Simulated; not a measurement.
With plane-wave PAW PBEsol, Sr3SbN in the anti-perovskite structure (Pm-3m) relaxes to a = 5.132 Å. Sb has 12 nearest neighbours from 3.63 Å (cuboctahedral); N has 6 nearest neighbours from 2.57 Å (octahedral). Against the elements it lies at -994 meV/atom, with no fitted shifts.

The Kohn–Sham gap is 0.18 eV (direct). The valence maximum lies at Γ and the conduction minimum at Γ. HSE06 on the same cell gives 0.93 eV. Gap from PBEsol with spin–orbit coupling: 0.12 eV.

An equation-of-state fit gives a bulk modulus of 50.2 GPa. The relaxed-ion elastic constants in GPa are C11 = 111, C12 = 20.1, C44 = 39.0. The elastic constants imply a Debye temperature near 318 K.

Measured, for comparison: gap (eV) 1.15 [temperature not stated; phase assumed; as given in arXiv:2404.16494] against 0.18 (0.12 with spin–orbit coupling); HSE06 0.93. The calculation is for a static lattice.

The first step of the workflow began from a Materials Project structure, measured or hypothetical; the Crystallography Open Database copy checked does not list it. Whether it is the stable phase at ambient conditions was not checked. The cell was relaxed with PBEsol under the symmetry of its start; whether a distortion lowers the energy is not shown. The references are the lowest solids computed at this level, not always the standard phases (solids in place of the gases). Scalar-relativistic: spin–orbit coupling is off unless named, which matters more the heavier the elements.

Potentials: the later of the program's two PAW sets.
